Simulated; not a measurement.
Lattice constant a of some elemental solids other than molecular ones

Method: revPBE (PAW). References are measured values corrected to a static lattice or taken at low temperature (these still hold zero-point motion). The table is a random draw of 6 from 10 solids with such references.

Values in Å.

| solid | reference | revPBE | error (%) |
|---|---|---|---|
| fcc Sr | 6.045 | 6.126 | +1.34 |
| fcc Ag | 4.062 | 4.192 | +3.20 |
| fcc Cu | 3.595 | 3.660 | +1.81 |
| bcc K | 5.212 | 5.421 | +4.01 |
| bcc W | 3.16 | 3.193 | +1.04 |
| bcc V | 3.021 | 3.014 | -0.23 |

Over these 6 solids the mean error is +1.86 %, the mean absolute error 1.94 % (median 1.57 %), and the worst case bcc K at +4.01 %; the value is too high in 5 of 6 cases. Over all 10 the mean error is +1.91 % and the mean absolute error 1.96 % (median 1.37 %).

All these references are brought to a static lattice.

Spin–orbit coupling is left out, also for the solids with elements from indium on (bcc W); its size isn't shown.

Differences are worked out from the printed values.

The program's density-functional and Hartree–Fock values are scalar-relativistic unless marked +SOC, with PAW data made under PBE.

The program's runs of the six crystals in the table have no spin polarisation; bcc Fe, one of the 10, was run ferromagnetic.

Not in this set, of the elemental solids other than molecular ones with a reference value in our tables and a result at some level: 19 for no value at revPBE (not run, a failed fit, an unstable or unbound cell, or a value held back for tests); 19 for a reference at room or unstated temperature (hcp Be, hcp Cd, hcp Co, hcp Hf, body-centred tetragonal In and 14 more); 4 for a high-temperature or high-pressure phase (β-phase Mn, bcc Ti, bcc Tl, bcc Zr). These can be a level's worst cases. At least 1 more with a reference value is held back for tests. Layered and molecular crystals are counted apart. The metals Ce to Yb are counted apart.

References as tabulated in Csonka et al. (2009), arXiv:0903.4037; Mejia-Rodriguez and Trickey (2018), arXiv:1807.09216.

The program is an electronic-structure code.
